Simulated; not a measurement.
Nb (bcc (W type)): measured values beside static-lattice DFT from the program (plane waves, PAW), each functional on its own relaxed cell.

Basis and source of the measured values:
- a, V: static lattice; 0 K; static lattice: zero-point anharmonic expansion removed; as given in Daniel Mejia-Rodriguez, S. B. Trickey, Physical review. B. (2018), arXiv:1807.09216
- B₀: static lattice; 0 K; 0 K value with the zero-point phonon effect removed; as given in Daniel Mejia-Rodriguez, S. B. Trickey, Physical review. B. (2018), arXiv:1807.09216
- C11, C12, C44: 0 K or low temperature; 4 K; as given in Rui Wang, Xiaoxiao Ma, Linfeng Zhang et al., Physical Review Materials (2022), arXiv:2209.12322

```
quantity     measured         LDA    PBE  PBE+D3(BJ)  PBEsol  r²SCAN  r²SCAN+D4
-----------  --------  ----------  -----  ----------  ------  ------  ---------
a (Å)           3.294  (withheld)  3.309       3.267   3.270   3.302      3.297
V (Å³/atom)     17.87  (withheld)  18.11       17.43   17.48   18.01      17.92
B₀ (GPa)          173           –      –           –     181     172          –
C11 (GPa)         253           –      –           –     265     252          –
C12 (GPa)         133           –      –           –     142     137          –
C44 (GPa)        30.8           –      –           –    15.7    11.8          –
```

### Question
What belongs in the gaps?

### Answer

- a (Å), LDA: 3.248
- V (Å³/atom), LDA: 17.13

Errors where the measurement is reduced to the static lattice: a: LDA -1.4 %, PBE 0.5 %, PBE+D3(BJ) -0.8 %, PBEsol -0.7 %, r²SCAN 0.3 %, r²SCAN+D4 0.1 %; V: LDA -4.2 %, PBE 1.4 %, PBE+D3(BJ) -2.5 %, PBEsol -2.2 %, r²SCAN 0.8 %, r²SCAN+D4 0.3 %; B₀: PBEsol 4.5 %, r²SCAN -0.5 %.

Where the basis is not the static lattice, differences also hold thermal and zero-point effects, which the calculations leave out.

All cells were relaxed under the symmetry of their starts (and spin orders); stability against distortions was not tested throughout. Rows with no word on spin ran without spin polarisation. Scalar-relativistic: spin–orbit coupling is off unless named, which matters more the heavier the elements.

Potentials: the earlier of the program's two PAW sets. The files were generated under PBE; for other functionals the program regenerates the frozen cores, and for LDA and PBEsol the local potential too.

The program is a plane-wave DFT code.
